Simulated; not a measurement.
# SiCF (quartet): SPW92, PBE, r2SCAN, PBE0, B3LYP over vertical spin and charge gaps and displaced geometries, cc-pVDZ

How well do these functionals follow the top wave-function level for SiCF (quartet) over vertical spin and charge gaps and displaced geometries?

Computed with an electronic-structure code, Gaussian basis. Level: cc-pVDZ, all electrons in the functionals.

Plan: SPW92, PBE, r2SCAN, PBE0, B3LYP, at charge 0, quartet; charge 0, doublet; charge 0, sextet; charge 1, triplet; charge 1, quintet; displaced geometry v1; displaced geometry v2 (not every functional at every point).

30 further runs of the same task are left out: 6 for a known fault of the program, 9 that didn't finish, 15 set aside as unsound or not needed.

### Step 1. The system

The geometry is a PBE0/def2-TZVP stationary point (not a proven minimum).

3 atoms, charge 0, spin multiplicity 4.

Atoms are counted from 1 here; the program's logs count them from 0.

Bond lengths: F1–C2 1.299 Å, C2–Si3 1.895 Å. Angles: F1–C2–Si3 122.9°.

No dispersion term is added. B3LYP takes the VWN-RPA correlation.

The geometry shown and the zero of energy belong to the point charge 0, quartet. The yardstick, UCCSDT(Q), and other wave-function levels (R restricted, U unrestricted, valence and pair active spaces) come from earlier runs.

### Step 2. SPW92, charge 0, quartet

Input file in.yaml:

```yaml
crystal:
  periodic: [false, false, false]
  atoms:
    - {symbol: F, position_ang: [0.000000, -0.229980, 1.548266]}
    - {symbol: C, position_ang: [0.000000, 0.558036, 0.515839]}
    - {symbol: Si, position_ang: [0.000000, -0.083073, -1.267920]}
basis:
  gaussian: {orbitals: cc-pVDZ}
magnetization: {spin_polarized: true, initial_magnetization: 3}
hamiltonian: {xc: {name: SPW92}}
```

Run with:

```bash
dft run in.yaml --threads 1 --pin off --events-out ev --progress --plain --max-ram 2393MiB
```

The program printed, shortened:

```text
Functional definition: SPW92
  name "SPW92"
  cite "Dirac, Proc. Camb. Phil. Soc. 26, 376 (1930) doi:10.1017/S0305004100016108"
  cite "Slater, Phys. Rev. 81, 385 (1951) doi:10.1103/PhysRev.81.385"
  cite "Perdew & Wang, Phys. Rev. B 45, 13244 (1992) doi:10.1103/PhysRevB.45.13244"
[...]
554 factors; their error is unknown
[...]
mean field -11567.31381113 eV, -425.0909419521 hartree, gradient 4.1e-5 eV, S^2 3.752958; 3 other end points of the search recorded, 0 dependent functions left out
reference -11567.31383078 eV, -425.0909426744 hartree; 16, 13 occupied and 30, 33 virtual orbitals, 554 factors
Total energy: -11567.31383078 eV, -425.0909426744 hartree
```

Run time: 0.99 s. Hardware: 1 thread of Arm Neoverse V1, shared host.

From the report: ⟨S²⟩ of the determinant 3.753 (pure quartet: 3.75).

### Step 3. SPW92, charge 0, sextet

in.yaml, as its differences from that of step 2:

```diff
@@ -8,3 +8,3 @@
   gaussian: {orbitals: cc-pVDZ}
-magnetization: {spin_polarized: true, initial_magnetization: 3}
+magnetization: {spin_polarized: true, initial_magnetization: 5}
 hamiltonian: {xc: {name: SPW92}}
```

Launched as before.

The program printed, shortened:

```text
Functional definition: SPW92
  name "SPW92"
  cite "Dirac, Proc. Camb. Phil. Soc. 26, 376 (1930) doi:10.1017/S0305004100016108"
  cite "Slater, Phys. Rev. 81, 385 (1951) doi:10.1103/PhysRev.81.385"
  cite "Perdew & Wang, Phys. Rev. B 45, 13244 (1992) doi:10.1103/PhysRevB.45.13244"
[...]
554 factors; their error is unknown
[...]
mean field -11563.27767070 eV, -424.9426165272 hartree, gradient 4.8e-5 eV, S^2 8.752518; 0 other end points of the search recorded, 0 dependent functions left out
reference -11563.27768934 eV, -424.9426172123 hartree; 17, 12 occupied and 29, 34 virtual orbitals, 554 factors
Total energy: -11563.27768934 eV, -424.9426172123 hartree
```

It took 0.51 s on 1 thread of Arm Neoverse V1, shared host.

From the report: ⟨S²⟩ of the determinant 8.753 (pure sextet: 8.75).

From charge 0, quartet: +4.036 eV.

### Step 4. PBE, charge 0, quartet

in.yaml, as its differences from that of step 3:

```diff
@@ -8,3 +8,4 @@
   gaussian: {orbitals: cc-pVDZ}
-magnetization: {spin_polarized: true, initial_magnetization: 5}
-hamiltonian: {xc: {name: SPW92}}
+magnetization: {spin_polarized: true, initial_magnetization: 3}
+hamiltonian: {xc: {name: PBE}}
+output: {orbitals: {seedname: orbitals}}
```

Same command.

The program printed, shortened:

```text
Functional definition: PBE
  name "PBE"
  cite "Perdew, Burke & Ernzerhof, Phys. Rev. Lett. 77, 3865 (1996) doi:10.1103/PhysRevLett.77.3865"
  parent pbe
[...]
554 factors; their error is unknown
[...]
mean field -11618.15325412 eV, -426.9592570217 hartree, gradient 2.4e-5 eV, S^2 3.755304; 3 other end points of the search recorded, 0 dependent functions left out
reference -11618.15327800 eV, -426.9592578995 hartree; 16, 13 occupied and 30, 33 virtual orbitals, 554 factors
Total energy: -11618.15327800 eV, -426.9592578995 hartree
```

It took 2 s on 1 thread of Arm Neoverse V1, shared host.

From the report: ⟨S²⟩ of the determinant 3.755 (pure quartet: 3.75).

### Step 5. PBE, charge 0, doublet

in.yaml, as its differences from that of step 4:

```diff
@@ -8,3 +8,3 @@
   gaussian: {orbitals: cc-pVDZ}
-magnetization: {spin_polarized: true, initial_magnetization: 3}
+magnetization: {spin_polarized: true, initial_magnetization: 1}
 hamiltonian: {xc: {name: PBE}}
```

Launched as before.

The program printed, shortened:

```text
Functional definition: PBE
  name "PBE"
  cite "Perdew, Burke & Ernzerhof, Phys. Rev. Lett. 77, 3865 (1996) doi:10.1103/PhysRevLett.77.3865"
  parent pbe
[...]
554 factors; their error is unknown
[...]
mean field -11618.79100197 eV, -426.9826938230 hartree, gradient 2.6e-6 eV, S^2 0.774668; 14 other end points of the search recorded, 0 dependent functions left out
reference -11618.79102414 eV, -426.9826946379 hartree; 15, 14 occupied and 31, 32 virtual orbitals, 554 factors
Total energy: -11618.79102414 eV, -426.9826946379 hartree
```

Run time: 8.5 s. Hardware: 1 thread of Arm Neoverse V1, shared host.

From the report: ⟨S²⟩ of the determinant 0.775 (pure doublet: 0.75).

From charge 0, quartet: -0.638 eV.

### Step 6. PBE, charge 0, sextet

in.yaml, as its differences from that of step 5:

```diff
@@ -8,3 +8,3 @@
   gaussian: {orbitals: cc-pVDZ}
-magnetization: {spin_polarized: true, initial_magnetization: 1}
+magnetization: {spin_polarized: true, initial_magnetization: 5}
 hamiltonian: {xc: {name: PBE}}
```

Launched as before.

The program printed, shortened:

```text
Functional definition: PBE
  name "PBE"
  cite "Perdew, Burke & Ernzerhof, Phys. Rev. Lett. 77, 3865 (1996) doi:10.1103/PhysRevLett.77.3865"
  parent pbe
[...]
554 factors; their error is unknown
[...]
mean field -11614.31445228 eV, -426.8181836564 hartree, gradient 3.1e-5 eV, S^2 8.752907; 0 other end points of the search recorded, 0 dependent functions left out
reference -11614.31447629 eV, -426.8181845386 hartree; 17, 12 occupied and 29, 34 virtual orbitals, 554 factors
Total energy: -11614.31447629 eV, -426.8181845386 hartree
```

Run time: 0.96 s. Hardware: 1 thread of Arm Neoverse V1, shared host.

From the report: ⟨S²⟩ of the determinant 8.753 (pure sextet: 8.75).

From charge 0, quartet: +3.839 eV.

### Step 7. PBE, charge 1, triplet

in.yaml, as its differences from that of step 6:

```diff
@@ -8,3 +8,4 @@
   gaussian: {orbitals: cc-pVDZ}
-magnetization: {spin_polarized: true, initial_magnetization: 5}
+total_charge: 1
+magnetization: {spin_polarized: true, initial_magnetization: 2}
 hamiltonian: {xc: {name: PBE}}
```

The command is unchanged.

The program printed, shortened:

```text
Functional definition: PBE
  name "PBE"
  cite "Perdew, Burke & Ernzerhof, Phys. Rev. Lett. 77, 3865 (1996) doi:10.1103/PhysRevLett.77.3865"
  parent pbe
[...]
554 factors; their error is unknown
[...]
mean field -11610.64591155 eV, -426.6833672710 hartree, gradient 2.3e-5 eV, S^2 2.021180; 0 other end points of the search recorded, 0 dependent functions left out
reference -11610.64593634 eV, -426.6833681822 hartree; 15, 13 occupied and 31, 33 virtual orbitals, 554 factors
Total energy: -11610.64593634 eV, -426.6833681822 hartree
```

Wall time 1.2 s (1 thread of Arm Neoverse V1, shared host).

From the report: ⟨S²⟩ of the determinant 2.021 (pure triplet: 2.00).

From charge 0, quartet: +7.507 eV.

### Step 8. PBE, charge 1, quintet

in.yaml, as its differences from that of step 7:

```diff
@@ -9,3 +9,3 @@
 total_charge: 1
-magnetization: {spin_polarized: true, initial_magnetization: 2}
+magnetization: {spin_polarized: true, initial_magnetization: 4}
 hamiltonian: {xc: {name: PBE}}
```

The command is unchanged.

The program printed, shortened:

```text
Functional definition: PBE
  name "PBE"
  cite "Perdew, Burke & Ernzerhof, Phys. Rev. Lett. 77, 3865 (1996) doi:10.1103/PhysRevLett.77.3865"
  parent pbe
[...]
554 factors; their error is unknown
[...]
mean field -11607.33348846 eV, -426.5616379676 hartree, gradient 6.2e-6 eV, S^2 6.003356; 3 other end points of the search recorded, 0 dependent functions left out
reference -11607.33351533 eV, -426.5616389552 hartree; 16, 12 occupied and 30, 34 virtual orbitals, 554 factors
Total energy: -11607.33351533 eV, -426.5616389552 hartree
```

It took 2 s on 1 thread of Arm Neoverse V1, shared host.

From the report: ⟨S²⟩ of the determinant 6.003 (pure quintet: 6.00).

From charge 0, quartet: +10.820 eV.

### Step 9. PBE, displaced geometry v1

Input file in.yaml:

```yaml
crystal:
  periodic: [false, false, false]
  atoms:
    - {symbol: F, position_ang: [-0.022230, -0.247215, 1.576086]}
    - {symbol: C, position_ang: [-0.023063, 0.524658, 0.532506]}
    - {symbol: Si, position_ang: [0.024901, -0.057141, -1.293866]}
basis:
  gaussian: {orbitals: cc-pVDZ}
magnetization: {spin_polarized: true, initial_magnetization: 3}
hamiltonian: {xc: {name: PBE}}
output: {orbitals: {seedname: orbitals}}
```

Same command.

The program printed, shortened:

```text
Functional definition: PBE
  name "PBE"
  cite "Perdew, Burke & Ernzerhof, Phys. Rev. Lett. 77, 3865 (1996) doi:10.1103/PhysRevLett.77.3865"
  parent pbe
[...]
554 factors; their error is unknown
[...]
mean field -11618.15096811 eV, -426.9591730126 hartree, gradient 2.1e-5 eV, S^2 3.755509; 3 other end points of the search recorded, 0 dependent functions left out
reference -11618.15099179 eV, -426.9591738825 hartree; 16, 13 occupied and 30, 33 virtual orbitals, 554 factors
Total energy: -11618.15099179 eV, -426.9591738825 hartree
```

It took 2.2 s on 1 thread of Arm Neoverse V1, shared host.

From the report: ⟨S²⟩ of the determinant 3.756 (pure quartet: 3.75).

From charge 0, quartet: +0.002 eV.

### Step 10. PBE, displaced geometry v2

Input file in.yaml:

```yaml
crystal:
  periodic: [false, false, false]
  atoms:
    - {symbol: F, position_ang: [0.075454, -0.220252, 1.544287]}
    - {symbol: C, position_ang: [-0.089420, 0.576138, 0.523454]}
    - {symbol: Si, position_ang: [-0.012800, -0.097395, -1.268485]}
basis:
  gaussian: {orbitals: cc-pVDZ}
magnetization: {spin_polarized: true, initial_magnetization: 3}
hamiltonian: {xc: {name: PBE}}
output: {orbitals: {seedname: orbitals}}
```

Launched as before.

The program printed, shortened:

```text
Functional definition: PBE
  name "PBE"
  cite "Perdew, Burke & Ernzerhof, Phys. Rev. Lett. 77, 3865 (1996) doi:10.1103/PhysRevLett.77.3865"
  parent pbe
[...]
554 factors; their error is unknown
[...]
mean field -11618.17178465 eV, -426.9599380062 hartree, gradient 2.1e-5 eV, S^2 3.755122; 3 other end points of the search recorded, 0 dependent functions left out
reference -11618.17180870 eV, -426.9599388899 hartree; 16, 13 occupied and 30, 33 virtual orbitals, 554 factors
Total energy: -11618.17180870 eV, -426.9599388899 hartree
```

It took 2.1 s on 1 thread of Arm Neoverse V1, shared host.

From the report: ⟨S²⟩ of the determinant 3.755 (pure quartet: 3.75).

From charge 0, quartet: -0.019 eV.

### Step 11. r2SCAN, charge 0, quartet

Input file in.yaml:

```yaml
crystal:
  periodic: [false, false, false]
  atoms:
    - {symbol: F, position_ang: [0.000000, -0.229980, 1.548266]}
    - {symbol: C, position_ang: [0.000000, 0.558036, 0.515839]}
    - {symbol: Si, position_ang: [0.000000, -0.083073, -1.267920]}
basis:
  gaussian: {orbitals: cc-pVDZ}
magnetization: {spin_polarized: true, initial_magnetization: 3}
hamiltonian: {xc: {name: r2SCAN}}
output: {forces: true}
```

Same command.

The program printed:

```text
Functional definition: r2SCAN
  name "r2SCAN"
  cite "Furness, Kaplan, Ning, Perdew & Sun, J. Phys. Chem. Lett. 11, 8208 (2020) doi:10.1021/acs.jpclett.0c02405"
  cite "Furness, Kaplan, Ning, Perdew & Sun, J. Phys. Chem. Lett. 11, 9248 (2020) doi:10.1021/acs.jpclett.0c03077"
  parent r2scan
  parameter k0 = 0.174
  parameter k1 = 0.065
  parameter a1 = 4.9479
  exchange = r2scan_x(k0 = k0, k1 = k1, a1 = a1)
  correlation = r2scan_c
554 factors; their error is unknown
mean field evaluation 1: about -11622.1730 eV, gradient 1.4e1 eV
mean field evaluation 2: about -11618.8184 eV, gradient 2.6e1 eV
mean field evaluation 4: about -11623.5141 eV, gradient 1.8e0 eV
mean field evaluation 8: about -11623.5413 eV, gradient 6.3e-2 eV
mean field evaluation 16: about -11623.5212 eV, gradient 6.9e-5 eV
mean field evaluation 32: about -11622.2989 eV, gradient 5.2e0 eV
mean field -11623.52115803 eV, -427.1565238518 hartree, gradient 6.9e-5 eV, S^2 3.761716; 4 other end points of the search recorded, 0 dependent functions left out
the calculation of the forces begins
reference -11623.52116593 eV, -427.1565241422 hartree; 16, 13 occupied and 30, 33 virtual orbitals, 554 factors
Total energy: -11623.52116593 eV, -427.1565241422 hartree
Atom 0 at     0.000000    -0.229980     1.548266 Å, force    -0.000000    -0.508122     0.540772 eV/Å
Atom 1 at     0.000000     0.558036     0.515839 Å, force     0.000000     0.684808    -0.202762 eV/Å
Atom 2 at     0.000000    -0.083073    -1.267920 Å, force    -0.000000    -0.176686    -0.338010 eV/Å
Dipole moment:     0.000000     0.020016     0.068111 e Å
```

Run time: 6.5 s. Hardware: 1 thread of Arm Neoverse V1, shared host.

From the report: ⟨S²⟩ of the determinant 3.762 (pure quartet: 3.75).

### Step 12. r2SCAN, charge 0, doublet

in.yaml, as its differences from that of step 11:

```diff
@@ -8,3 +8,3 @@
   gaussian: {orbitals: cc-pVDZ}
-magnetization: {spin_polarized: true, initial_magnetization: 3}
+magnetization: {spin_polarized: true, initial_magnetization: 1}
 hamiltonian: {xc: {name: r2SCAN}}
```

The command is unchanged.

The program printed:

```text
Functional definition: r2SCAN
  name "r2SCAN"
  cite "Furness, Kaplan, Ning, Perdew & Sun, J. Phys. Chem. Lett. 11, 8208 (2020) doi:10.1021/acs.jpclett.0c02405"
  cite "Furness, Kaplan, Ning, Perdew & Sun, J. Phys. Chem. Lett. 11, 9248 (2020) doi:10.1021/acs.jpclett.0c03077"
  parent r2scan
  parameter k0 = 0.174
  parameter k1 = 0.065
  parameter a1 = 4.9479
  exchange = r2scan_x(k0 = k0, k1 = k1, a1 = a1)
  correlation = r2scan_c
554 factors; their error is unknown
mean field evaluation 1: about -11620.1841 eV, gradient 2.3e1 eV
mean field evaluation 2: about -11590.8492 eV, gradient 5.8e1 eV
mean field evaluation 4: about -11623.2728 eV, gradient 8.7e0 eV
mean field evaluation 8: about -11623.8224 eV, gradient 5.0e-1 eV
mean field evaluation 16: about -11623.9657 eV, gradient 3.4e-1 eV
mean field evaluation 32: about -11623.9934 eV, gradient 5.4e-6 eV
mean field evaluation 64: about -11623.3217 eV, gradient 3.1e0 eV
mean field evaluation 96: about -11623.1610 eV, gradient 2.3e-4 eV
mean field evaluation 128: about -11623.2414 eV, gradient 6.9e-1 eV
mean field evaluation 160: about -11623.9581 eV, gradient 5.8e-1 eV
mean field -11623.99340081 eV, -427.1738784540 hartree, gradient 1.5e-7 eV, S^2 0.947009; 18 other end points of the search recorded, 0 dependent functions left out
the calculation of the forces begins
reference -11623.99340810 eV, -427.1738787221 hartree; 15, 14 occupied and 31, 32 virtual orbitals, 554 factors
Total energy: -11623.99340810 eV, -427.1738787221 hartree
Atom 0 at     0.000000    -0.229980     1.548266 Å, force     0.000000     0.050419     1.297992 eV/Å
Atom 1 at     0.000000     0.558036     0.515839 Å, force    -0.000000    -1.306113    -3.115098 eV/Å
Atom 2 at     0.000000    -0.083073    -1.267920 Å, force     0.000000     1.255694     1.817107 eV/Å
Dipole moment:     0.035441    -0.097674    -0.111818 e Å
```

Run time: 42 s. Hardware: 1 thread of Arm Neoverse V1, shared host.

From the report: ⟨S²⟩ of the determinant 0.947 (pure doublet: 0.75).

From charge 0, quartet: -0.472 eV.

### Step 13. r2SCAN, charge 0, sextet

in.yaml, as its differences from that of step 12:

```diff
@@ -8,3 +8,3 @@
   gaussian: {orbitals: cc-pVDZ}
-magnetization: {spin_polarized: true, initial_magnetization: 1}
+magnetization: {spin_polarized: true, initial_magnetization: 5}
 hamiltonian: {xc: {name: r2SCAN}}
```

Same command.

The program printed:

```text
Functional definition: r2SCAN
  name "r2SCAN"
  cite "Furness, Kaplan, Ning, Perdew & Sun, J. Phys. Chem. Lett. 11, 8208 (2020) doi:10.1021/acs.jpclett.0c02405"
  cite "Furness, Kaplan, Ning, Perdew & Sun, J. Phys. Chem. Lett. 11, 9248 (2020) doi:10.1021/acs.jpclett.0c03077"
  parent r2scan
  parameter k0 = 0.174
  parameter k1 = 0.065
  parameter a1 = 4.9479
  exchange = r2scan_x(k0 = k0, k1 = k1, a1 = a1)
  correlation = r2scan_c
554 factors; their error is unknown
mean field evaluation 1: about -11617.9804 eV, gradient 1.7e1 eV
mean field evaluation 2: about -11615.7254 eV, gradient 3.0e1 eV
mean field evaluation 4: about -11620.1700 eV, gradient 1.9e0 eV
mean field evaluation 8: about -11620.1838 eV, gradient 2.9e-2 eV
mean field evaluation 16: about -11620.1632 eV, gradient 5.7e-5 eV
mean field -11620.16319283 eV, -427.0331209071 hartree, gradient 5.7e-5 eV, S^2 8.756342; 0 other end points of the search recorded, 0 dependent functions left out
the calculation of the forces begins
reference -11620.16320087 eV, -427.0331212025 hartree; 17, 12 occupied and 29, 34 virtual orbitals, 554 factors
Total energy: -11620.16320087 eV, -427.0331212025 hartree
Atom 0 at     0.000000    -0.229980     1.548266 Å, force     0.000000    -0.925957     1.175176 eV/Å
Atom 1 at     0.000000     0.558036     0.515839 Å, force    -0.000000     1.156263    -0.581072 eV/Å
Atom 2 at     0.000000    -0.083073    -1.267920 Å, force    -0.000000    -0.230305    -0.594103 eV/Å
Dipole moment:     0.000000    -0.028804    -0.159396 e Å
```

Wall time 3.1 s (1 thread of Arm Neoverse V1, shared host).

From the report: ⟨S²⟩ of the determinant 8.756 (pure sextet: 8.75).

From charge 0, quartet: +3.358 eV.

### Step 14. r2SCAN, charge 1, triplet

in.yaml, as its differences from that of step 13:

```diff
@@ -8,4 +8,4 @@
   gaussian: {orbitals: cc-pVDZ}
-magnetization: {spin_polarized: true, initial_magnetization: 5}
+total_charge: 1
+magnetization: {spin_polarized: true, initial_magnetization: 2}
 hamiltonian: {xc: {name: r2SCAN}}
-output: {forces: true}
```

Launched as before.

The program printed, shortened:

```text
Functional definition: r2SCAN
  name "r2SCAN"
  cite "Furness, Kaplan, Ning, Perdew & Sun, J. Phys. Chem. Lett. 11, 8208 (2020) doi:10.1021/acs.jpclett.0c02405"
  cite "Furness, Kaplan, Ning, Perdew & Sun, J. Phys. Chem. Lett. 11, 9248 (2020) doi:10.1021/acs.jpclett.0c03077"
  parent r2scan
[...]
554 factors; their error is unknown
[...]
mean field -11615.80869277 eV, -426.8730959812 hartree, gradient 3.6e-5 eV, S^2 2.057649; 0 other end points of the search recorded, 0 dependent functions left out
reference -11615.80870086 eV, -426.8730962788 hartree; 15, 13 occupied and 31, 33 virtual orbitals, 554 factors
Total energy: -11615.80870086 eV, -426.8730962788 hartree
```

It took 3.1 s on 1 thread of Arm Neoverse V1, shared host.

From the report: ⟨S²⟩ of the determinant 2.058 (pure triplet: 2.00).

From charge 0, quartet: +7.712 eV.

### Step 15. r2SCAN, charge 1, quintet

in.yaml, as its differences from that of step 14:

```diff
@@ -9,3 +9,3 @@
 total_charge: 1
-magnetization: {spin_polarized: true, initial_magnetization: 2}
+magnetization: {spin_polarized: true, initial_magnetization: 4}
 hamiltonian: {xc: {name: r2SCAN}}
```

Launched as before.

The program printed, shortened:

```text
Functional definition: r2SCAN
  name "r2SCAN"
  cite "Furness, Kaplan, Ning, Perdew & Sun, J. Phys. Chem. Lett. 11, 8208 (2020) doi:10.1021/acs.jpclett.0c02405"
  cite "Furness, Kaplan, Ning, Perdew & Sun, J. Phys. Chem. Lett. 11, 9248 (2020) doi:10.1021/acs.jpclett.0c03077"
  parent r2scan
[...]
554 factors; their error is unknown
[...]
mean field -11612.87416556 eV, -426.7652540956 hartree, gradient 2.5e-5 eV, S^2 6.006413; 3 other end points of the search recorded, 0 dependent functions left out
reference -11612.87417426 eV, -426.7652544152 hartree; 16, 12 occupied and 30, 34 virtual orbitals, 554 factors
Total energy: -11612.87417426 eV, -426.7652544152 hartree
```

Wall time 5 s (1 thread of Arm Neoverse V1, shared host).

From the report: ⟨S²⟩ of the determinant 6.006 (pure quintet: 6.00).

From charge 0, quartet: +10.647 eV.

(Continued in part 2 of 3.)
